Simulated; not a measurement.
# Li₂− (doublet): wave-function methods side by side at distance Li1–Li2 = 5.879 Å, aug-cc-pVTZ, part 2 of 2

Gaussian basis; aug-cc-pVTZ, core rule «outside noble gas», up to 2 orbitals frozen. Earlier steps stand in the parts before.

## 6. CCSDT on ROHF

in.yaml reads:

```yaml
crystal:
  periodic: [false, false, false]
  atoms:
    - {symbol: Li, position_ang: [0.000000, 0.000000, 0.000000]}
    - {symbol: Li, position_ang: [0.000000, 0.000000, 5.879000]}
basis:
  gaussian: {orbitals: aug-cc-pVTZ}
total_charge: -1
magnetization: {spin_polarized: false, initial_magnetization: 1}
correlation: {method: ccsdt, electrons: outside_noble_gas}
```

The run is started by

```bash
dft run in.yaml --threads 1 --pin off --events-out ev --progress --plain --max-ram 2393MiB
```

The program printed:

```text
Functional definition: HF
  name "HF"
  cite "Fock, Z. Phys. 61, 126 (1930) doi:10.1007/BF01340294"
  parent pbe
  exchange = exact_x
  correlation = 0
914 factors; integrals over basis functions are off by at most 1.7e-7 eV
mean field evaluation 1: about -404.2939 eV, gradient 6.6e-1 eV
mean field evaluation 2: about -404.2938 eV, gradient 6.6e-1 eV
mean field evaluation 4: about -404.3157 eV, gradient 2.0e-1 eV
mean field evaluation 8: about -404.3177 eV, gradient 4.1e-5 eV
mean field evaluation 16: about -404.5076 eV, gradient 1.5e-1 eV
mean field evaluation 32: about -404.3177 eV, gradient 2.5e-3 eV
mean field evaluation 64: about -404.0132 eV, gradient 6.9e-1 eV
mean field evaluation 96: about -404.5082 eV, gradient 1.5e-1 eV
mean field evaluation 128: about -402.9619 eV, gradient 1.9e-4 eV
mean field evaluation 160: about -401.7199 eV, gradient 2.3e0 eV
mean field evaluation 192: about -401.9537 eV, gradient 1.8e-1 eV
mean field evaluation 224: about -402.8370 eV, gradient 1.8e-2 eV
mean field evaluation 256: about -401.9296 eV, gradient 9.3e-1 eV
mean field evaluation 288: about -402.9610 eV, gradient 1.4e-1 eV
mean field -404.51005739 eV, -14.8654704224 hartree, gradient 2.9e-6 eV, S^2 0.750000; 16 other end points of the search recorded, 0 dependent functions left out
mean field evaluation 320: about -404.7569 eV, gradient 9.6e-3 eV
mean field evaluation 352: about -404.6417 eV, gradient 5.1e-2 eV
mean field evaluation 384: about -404.7336 eV, gradient 5.0e-1 eV
mean field evaluation 416: about -404.0837 eV, gradient 4.0e-2 eV
mean field evaluation 448: about -404.6419 eV, gradient 4.6e-4 eV
mean field evaluation 480: about -404.7427 eV, gradient 3.0e-1 eV
determinant -404.51005739 eV, -14.8654704224 hartree, with singles and doubles -405.38334360 eV, -14.8975630985 hartree
determinant -404.31772331 eV, -14.8584022751 hartree, with singles and doubles -405.43012702 eV, -14.8992823576 hartree
determinant -403.90894678 eV, -14.8433800150 hartree, with singles and doubles -405.03471833 eV, -14.8847513562 hartree
determinant -402.96188177 eV, -14.8085760176 hartree, with singles and doubles -404.36351768 eV, -14.8600851875 hartree
determinant -402.90877838 eV, -14.8066245041 hartree, with singles and doubles -404.19334756 eV, -14.8538315507 hartree
determinant -402.83701644 eV, -14.8039873013 hartree, with singles and doubles -404.20870560 eV, -14.8543959485 hartree
determinant -401.95645357 eV, -14.7716272129 hartree, with singles and doubles -402.66680226 eV, -14.7977320458 hartree
determinant -401.94237026 eV, -14.7711096607 hartree, with singles and doubles -404.36843014 eV, -14.8602657168 hartree
determinant -404.51005739 eV, -14.8654704224 hartree, with singles and doubles -405.34701849 eV, -14.8962281756 hartree
determinant -404.31772331 eV, -14.8584022751 hartree, with singles and doubles -405.37919294 eV, -14.8974105646 hartree
determinant -404.51005739 eV, -14.8654704224 hartree, with singles and doubles -405.37203959 eV, -14.8971476841 hartree
determinant -404.31772331 eV, -14.8584022751 hartree, with singles and doubles -405.37797170 eV, -14.8973656848 hartree
determinant -403.90894678 eV, -14.8433800150 hartree, with singles and doubles -405.03786897 eV, -14.8848671402 hartree
determinant -404.17242628 eV, -14.8530627080 hartree, with singles and doubles -405.37943152 eV, -14.8974193324 hartree
determinant -404.17242628 eV, -14.8530627080 hartree, with singles and doubles -405.37857506 eV, -14.8973878580 hartree
unrestricted determinant -404.75685456 eV, -14.8745400509 hartree, S^2 1.3361
2 core orbitals not correlated: weight in the atoms' cores, before any rotation towards them, 1.000 or more for the frozen orbitals, at most 0.000 for the correlated occupied ones
reference -404.31772331 eV, -14.8584022751 hartree; 2, 1 occupied and 88, 89 virtual orbitals, 914 factors
second order -0.67230051 eV of doubles, -0.07505596 eV of singles
cycle   1  -0.87168449 eV  change   -1.2e-1 eV  update   1.0e-1
cycle   2  -1.05573622 eV  change   -1.8e-1 eV  update   6.3e-2
cycle   3  -1.09434263 eV  change   -3.9e-2 eV  update   2.9e-2
cycle   4  -1.09773572 eV  change   -3.4e-3 eV  update   1.3e-2
cycle   5  -1.10904896 eV  change   -1.1e-2 eV  update   7.3e-3
cycle   6  -1.11040726 eV  change   -1.4e-3 eV  update   4.3e-3
cycle   7  -1.10888755 eV  change    1.5e-3 eV  update   2.7e-3
cycle   8  -1.10973652 eV  change   -8.5e-4 eV  update   1.7e-3
cycle   9  -1.11053080 eV  change   -7.9e-4 eV  update   1.0e-3
cycle  10  -1.11022981 eV  change    3.0e-4 eV  update   4.9e-4
cycle  11  -1.11044166 eV  change   -2.1e-4 eV  update   2.5e-4
cycle  12  -1.11044623 eV  change   -4.6e-6 eV  update   1.2e-4
cycle  13  -1.11049559 eV  change   -4.9e-5 eV  update   6.0e-5
cycle  14  -1.11049703 eV  change   -1.4e-6 eV  update   3.1e-5
cycle  15  -1.11048367 eV  change    1.3e-5 eV  update   1.6e-5
cycle  16  -1.11048217 eV  change    1.5e-6 eV  update   7.2e-6
cycle  17  -1.11048338 eV  change   -1.2e-6 eV  update   3.6e-6
cycle  18  -1.11048479 eV  change   -1.4e-6 eV  update   1.9e-6
cycle  19  -1.11048558 eV  change   -7.9e-7 eV  update   1.2e-6
cycle  20  -1.11048546 eV  change    1.2e-7 eV  update   7.3e-7
cycle  21  -1.11048512 eV  change    3.4e-7 eV  update   3.6e-7
Total energy: -405.42820842 eV, -14.8992118505 hartree
```

Run time: 2 min. Hardware: 1 thread of Arm Neoverse V1, shared host; peak memory 1.1 GiB.

From the report: correlation -1.1105 eV; T1 0.080; largest double amplitude 0.12.

## 7. CCSDT on UHF

Changes to in.yaml since step 6:

```diff
@@ -8,3 +8,3 @@
 total_charge: -1
-magnetization: {spin_polarized: false, initial_magnetization: 1}
+magnetization: {spin_polarized: true, initial_magnetization: 1}
 correlation: {method: ccsdt, electrons: outside_noble_gas}
```

Launched as before.

The program printed:

```text
Functional definition: HF
  name "HF"
  cite "Fock, Z. Phys. 61, 126 (1930) doi:10.1007/BF01340294"
  parent pbe
  exchange = exact_x
  correlation = 0
914 factors; integrals over basis functions are off by at most 1.7e-7 eV
mean field evaluation 1: about -404.3912 eV, gradient 9.9e-1 eV
mean field evaluation 2: about -404.3912 eV, gradient 9.9e-1 eV
mean field evaluation 4: about -404.5883 eV, gradient 5.8e-1 eV
mean field evaluation 8: about -404.7554 eV, gradient 1.1e-1 eV
mean field evaluation 16: about -404.4446 eV, gradient 1.0e0 eV
mean field evaluation 32: about -404.7569 eV, gradient 2.5e-6 eV
mean field evaluation 64: about -404.0639 eV, gradient 1.2e-6 eV
mean field evaluation 96: about -404.3992 eV, gradient 7.1e-1 eV
mean field evaluation 128: about -404.7560 eV, gradient 9.5e-2 eV
mean field evaluation 160: about -404.5691 eV, gradient 9.2e-1 eV
mean field evaluation 192: about -404.6348 eV, gradient 2.6e-1 eV
mean field evaluation 224: about -404.1825 eV, gradient 4.1e-1 eV
mean field evaluation 256: about -403.7951 eV, gradient 1.2e0 eV
mean field evaluation 288: about -404.2186 eV, gradient 3.1e-4 eV
mean field evaluation 320: about -403.8313 eV, gradient 4.0e-4 eV
mean field evaluation 352: about -402.8662 eV, gradient 6.2e-2 eV
mean field evaluation 384: about -402.6192 eV, gradient 3.9e-4 eV
mean field evaluation 416: about -402.5939 eV, gradient 8.3e-3 eV
mean field evaluation 448: about -402.4443 eV, gradient 4.6e-2 eV
mean field evaluation 480: about -403.1450 eV, gradient 2.4e0 eV
mean field evaluation 512: about -401.4063 eV, gradient 2.4e-3 eV
mean field evaluation 544: about -404.0639 eV, gradient 2.4e-4 eV
mean field evaluation 576: about -403.7614 eV, gradient 6.9e-1 eV
mean field evaluation 608: about -402.8659 eV, gradient 7.4e-4 eV
mean field evaluation 640: about -402.6467 eV, gradient 9.4e-2 eV
mean field evaluation 672: about -402.5939 eV, gradient 1.3e-2 eV
mean field evaluation 704: about -402.6513 eV, gradient 4.2e-2 eV
mean field evaluation 736: about -402.4720 eV, gradient 2.3e-1 eV
mean field evaluation 768: about -402.8998 eV, gradient 1.3e0 eV
mean field evaluation 800: about -402.4638 eV, gradient 3.9e-4 eV
mean field evaluation 832: about -401.8316 eV, gradient 8.8e-1 eV
mean field evaluation 864: about -401.8788 eV, gradient 3.2e-1 eV
mean field evaluation 896: about -404.5191 eV, gradient 1.9e-2 eV
mean field evaluation 928: about -402.4682 eV, gradient 5.2e-4 eV
mean field -404.75685456 eV, -14.8745400509 hartree, gradient 3.3e-6 eV, S^2 1.336137; 37 other end points of the search recorded, 0 dependent functions left out
determinant -404.75685456 eV, -14.8745400509 hartree, with singles and doubles -405.38188185 eV, -14.8975093801 hartree
determinant -404.64188675 eV, -14.8703150620 hartree, with singles and doubles -405.24248973 eV, -14.8923868143 hartree
determinant -404.21855975 eV, -14.8547580818 hartree, with singles and doubles -404.76903173 eV, -14.8749875537 hartree
determinant -404.06388789 eV, -14.8490739955 hartree, with singles and doubles -404.29159859 eV, -14.8574422096 hartree
determinant -403.90442950 eV, -14.8432140080 hartree, with singles and doubles -404.26686971 eV, -14.8565334398 hartree
determinant -403.83128151 eV, -14.8405258689 hartree, with singles and doubles -404.05254528 eV, -14.8486571623 hartree
determinant -403.58663122 eV, -14.8315351365 hartree, with singles and doubles -403.96659309 eV, -14.8454984776 hartree
determinant -402.86587167 eV, -14.8050477114 hartree, with singles and doubles -404.28255431 eV, -14.8571098382 hartree
determinant -402.85925287 eV, -14.8048044751 hartree, with singles and doubles -404.19826775 eV, -14.8540123644 hartree
determinant -402.70513030 eV, -14.7991405753 hartree, with singles and doubles -403.78900109 eV, -14.8389720920 hartree
determinant -402.65173510 eV, -14.7971783379 hartree, with singles and doubles -404.41886240 eV, -14.8621190683 hartree
determinant -402.64837762 eV, -14.7970549527 hartree, with singles and doubles -404.00632984 eV, -14.8469587762 hartree
determinant -402.61922615 eV, -14.7959836559 hartree, with singles and doubles -404.16324752 eV, -14.8527253948 hartree
determinant -402.59390481 eV, -14.7950531138 hartree, with singles and doubles -404.02349233 eV, -14.8475894862 hartree
determinant -402.46823804 eV, -14.7904349453 hartree, with no singles and doubles
determinant -402.46378675 eV, -14.7902713633 hartree, with no singles and doubles
determinant -402.44468822 eV, -14.7895695054 hartree, with no singles and doubles
determinant -402.42587237 eV, -14.7888780356 hartree, with singles and doubles -403.42758778 eV, -14.8256903980 hartree
determinant -402.35939778 eV, -14.7864351394 hartree, with singles and doubles -403.80591788 eV, -14.8395937725 hartree
determinant -401.94646755 eV, -14.7712602332 hartree, with singles and doubles -404.37181843 eV, -14.8603902342 hartree
determinant -401.40626461 eV, -14.7514081414 hartree, with singles and doubles -401.91528369 eV, -14.7701142476 hartree
determinant -404.75685456 eV, -14.8745400509 hartree, with singles and doubles -405.38629313 eV, -14.8976714920 hartree
determinant -404.64188675 eV, -14.8703150620 hartree, with singles and doubles -405.24401646 eV, -14.8924429207 hartree
determinant -404.21855975 eV, -14.8547580818 hartree, with singles and doubles -404.74166470 eV, -14.8739818339 hartree
determinant -404.06388789 eV, -14.8490739955 hartree, with singles and doubles -404.39938414 eV, -14.8614032553 hartree
determinant -403.90442950 eV, -14.8432140080 hartree, with singles and doubles -404.26505926 eV, -14.8564669070 hartree
determinant -404.75685456 eV, -14.8745400509 hartree, with singles and doubles -405.40660618 eV, -14.8984179827 hartree
determinant -404.64188675 eV, -14.8703150620 hartree, with singles and doubles -405.33298477 eV, -14.8957124457 hartree
determinant -404.51929427 eV, -14.8658098715 hartree, with singles and doubles -405.34804735 eV, -14.8962659854 hartree
determinant -404.51929427 eV, -14.8658098715 hartree, with singles and doubles -405.37780259 eV, -14.8973594702 hartree
2 core orbitals not correlated: weight in the atoms' cores, before any rotation towards them, 1.000 or more for the frozen orbitals, at most 0.000 for the correlated occupied ones
reference -404.75685456 eV, -14.8745400509 hartree; 2, 1 occupied and 88, 89 virtual orbitals, 914 factors
second order -0.27053990 eV of doubles, -0.00000000 eV of singles
cycle   1  -0.35511784 eV  change   -8.5e-2 eV  update   7.9e-2
cycle   2  -0.52855289 eV  change   -1.7e-1 eV  update   6.1e-2
cycle   3  -0.57036052 eV  change   -4.2e-2 eV  update   3.6e-2
cycle   4  -0.61983409 eV  change   -4.9e-2 eV  update   2.6e-2
cycle   5  -0.64713176 eV  change   -2.7e-2 eV  update   1.6e-2
cycle   6  -0.65613740 eV  change   -9.0e-3 eV  update   1.1e-2
cycle   7  -0.66397889 eV  change   -7.8e-3 eV  update   7.8e-3
cycle   8  -0.67219697 eV  change   -8.2e-3 eV  update   4.4e-3
cycle   9  -0.66948317 eV  change    2.7e-3 eV  update   2.7e-3
cycle  10  -0.67168104 eV  change   -2.2e-3 eV  update   1.6e-3
cycle  11  -0.67151002 eV  change    1.7e-4 eV  update   1.0e-3
cycle  12  -0.67144398 eV  change    6.6e-5 eV  update   5.7e-4
cycle  13  -0.67146771 eV  change   -2.4e-5 eV  update   3.2e-4
cycle  14  -0.67144090 eV  change    2.7e-5 eV  update   2.2e-4
cycle  15  -0.67152664 eV  change   -8.6e-5 eV  update   1.2e-4
cycle  16  -0.67152320 eV  change    3.4e-6 eV  update   5.7e-5
cycle  17  -0.67152534 eV  change   -2.1e-6 eV  update   2.9e-5
cycle  18  -0.67151727 eV  change    8.1e-6 eV  update   1.3e-5
cycle  19  -0.67151638 eV  change    8.9e-7 eV  update   7.0e-6
cycle  20  -0.67151746 eV  change   -1.1e-6 eV  update   3.3e-6
cycle  21  -0.67151867 eV  change   -1.2e-6 eV  update   1.6e-6
cycle  22  -0.67151923 eV  change   -5.6e-7 eV  update   7.9e-7
cycle  23  -0.67151943 eV  change   -2.0e-7 eV  update   4.7e-7
cycle  24  -0.67151950 eV  change   -6.3e-8 eV  update   2.6e-7
Total energy: -405.42837405 eV, -14.8992179373 hartree
```

Wall time 2.5 min (1 thread of Arm Neoverse V1, shared host); peak memory 1.1 GiB.

From the report: ⟨S²⟩ of the determinant 1.336 (pure doublet: 0.75); correlation -0.6715 eV; T1 0.157; largest double amplitude 0.13. The determinant is far from a pure spin state, so its energy mixes those of several spin states (harmless only where they are near-degenerate, as at dissociation).

## 8. Full CI

Changes to in.yaml since step 7:

```diff
@@ -8,3 +8,3 @@
 total_charge: -1
-magnetization: {spin_polarized: true, initial_magnetization: 1}
-correlation: {method: ccsdt, electrons: outside_noble_gas}
+magnetization: {spin_polarized: false, initial_magnetization: 1}
+correlation: {method: fci, electrons: outside_noble_gas}
```

The command is unchanged.

The program printed:

```text
Functional definition: HF
  name "HF"
  cite "Fock, Z. Phys. 61, 126 (1930) doi:10.1007/BF01340294"
  parent pbe
  exchange = exact_x
  correlation = 0
914 factors; integrals over basis functions are off by at most 1.7e-7 eV
mean field evaluation 1: about -404.2939 eV, gradient 6.6e-1 eV
mean field evaluation 2: about -404.2938 eV, gradient 6.6e-1 eV
mean field evaluation 4: about -404.3157 eV, gradient 2.0e-1 eV
mean field evaluation 8: about -404.3177 eV, gradient 4.1e-5 eV
mean field evaluation 16: about -404.5076 eV, gradient 1.5e-1 eV
mean field evaluation 32: about -404.3177 eV, gradient 1.3e-5 eV
mean field evaluation 64: about -404.4681 eV, gradient 1.2e0 eV
mean field -404.51005739 eV, -14.8654704224 hartree, gradient 2.9e-6 eV, S^2 0.750000; 10 other end points of the search recorded, 0 dependent functions left out
determinant -404.31772331 eV, -14.8584022751 hartree, with singles and doubles -405.42701036 eV, -14.8991678223 hartree
determinant -403.90894678 eV, -14.8433800150 hartree, with singles and doubles -405.03471458 eV, -14.8847512185 hartree
determinant -404.31772331 eV, -14.8584022751 hartree, with singles and doubles -405.37918981 eV, -14.8974104495 hartree
determinant -404.31772331 eV, -14.8584022751 hartree, with singles and doubles -405.37796830 eV, -14.8973655600 hartree
determinant -403.90894678 eV, -14.8433800150 hartree, with singles and doubles -405.03786785 eV, -14.8848670991 hartree
unrestricted determinant -404.75685456 eV, -14.8745400509 hartree, S^2 1.3362
2 core orbitals not correlated: weight in the atoms' cores, before any rotation towards them, 1.000 or more for the frozen orbitals, at most 0.000 for the correlated occupied ones
reference -404.31772331 eV, -14.8584022751 hartree; 2, 1 occupied and 88, 89 virtual orbitals, 914 factors
state -405.42820519 eV, -14.8992117315 hartree
Total energy: -405.42820519 eV, -14.8992117315 hartree
```

Run time: 23 s. Hardware: 1 thread of Arm Neoverse V1, shared host; peak memory 0.6 GiB.

From the report: 46,950 determinants, symmetry B1u.

## 9. Natural occupations

Natural occupations of the FCI state about the gap (report; correlated orbitals 1 to 10): 1.729, 0.961, 0.121, 0.041, 0.041, 0.026, 0.026, 0.022, 0.021, 0.009. The count of effectively unpaired electrons, Σ n²(2 − n)², is 1.29; a single determinant of this spin has 1.

## 10. Misses and costs

The yardstick is full CI for this spin, exact in this basis with these frozen cores. Rows without a time come out of other runs: HF, MP2 and CCSD of CCSD(T), CCSDT of CCSDT(Q).

Differences are taken before rounding.

| method | energy from the lowest RHF (meV) | from FCI (meV) | time |
| --- | --- | --- | --- |
| UHF | -246.8 | +671.4 |  |
| RMP2 | -555.0 | +363.1 |  |
| UMP2 | -517.3 | +400.8 |  |
| RCCSD | -867.9 | +50.2 |  |
| UCCSD | -896.6 | +21.6 |  |
| RCCSD(T) | -903.9 | +14.2 | 29 s |
| UCCSD(T) | -908.2 | +9.9 | 42 s |
| BCCD(T) | -903.5 | +14.7 | 29 s |
| RCCSDT | -918.2 | 0.0 | 2 min |
| UCCSDT | -918.3 | -0.2 | 2.5 min |
| FCI | -918.1 | 0 | 23 s |

Left out of the table: RHF (another determinant or state than the rows shown).

## 11. Results

The summary covers parts 1 to 2.

```
                         quantity                                               value
         FCI below the RHF energy                                          -0.9181 eV
                    RMP2 from FCI                                          +363.1 meV
                    UMP2 from FCI                                          +400.8 meV
                   RCCSD from FCI                                           +50.2 meV
                RCCSD(T) from FCI                                           +14.2 meV
                UCCSD(T) from FCI                                            +9.9 meV
levels within 1 kcal/mol (43 meV)  UCCSD, RCCSD(T), UCCSD(T), BCCD(T), RCCSDT, UCCSDT
                    T1 diagnostic                                               0.079
   effectively unpaired electrons                                                1.29
```

In words: RCCSD(T) misses by +14.2 meV, 1.5 % of the correlation energy. The occupations show some static correlation. Coupled cluster took another determinant than the lowest Hartree-Fock one. These misses are within one basis, not against nature; the frozen cores of restricted and unrestricted runs differ, which can shift their rows.
